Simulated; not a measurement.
System: zinc-blende ZnTe. Method: PBE+SOC (plane waves, PAW).

Run with plane-wave cutoff 520 eV, 10×10×10 k mesh, Fermi–Dirac smearing 0.01 eV, PAW data made under PBE.

The direct gap at Γ against volume; x = 100 ln(V/29.533 Å³). One gap is withheld.

```csv
V (Å³/atom),x,gap (eV)
27.761,-6.19,?
28.351,-4.08,0.983
28.942,-2.02,0.887
29.533,0.00,0.796
30.123,1.98,0.708
30.714,3.92,0.623
31.305,5.83,0.543
```

Q: Fit a straight line to the rows shown, give the volume deformation potential and predict the withheld gap.

A: Means of the 6 rows: x̄ = 0.938, ȳ = 0.7567 eV. Σ(x − x̄)(y − ȳ) = -3.0527 and Σ(x − x̄)² = 68.720, so the slope is -0.0444 eV per unit of x, and dE_g/d ln V = -4.4 eV. At x = -6.19: 0.7567 + (-0.0444) × (-6.19 − (0.938)) = 1.073 eV. The run gives 1.082 eV, 0.009 eV above the line, as the curve bends the same way over all rows.

Measured, for comparison: band gap 2.43 eV (zero-point renormalisation of 40 meV (experimental, the table's column) added back, direct; as tabulated in Miglio et al. (2020), arXiv:2011.12765). Computed less measured: band gap -1.63 eV.

The program is an electronic-structure code.
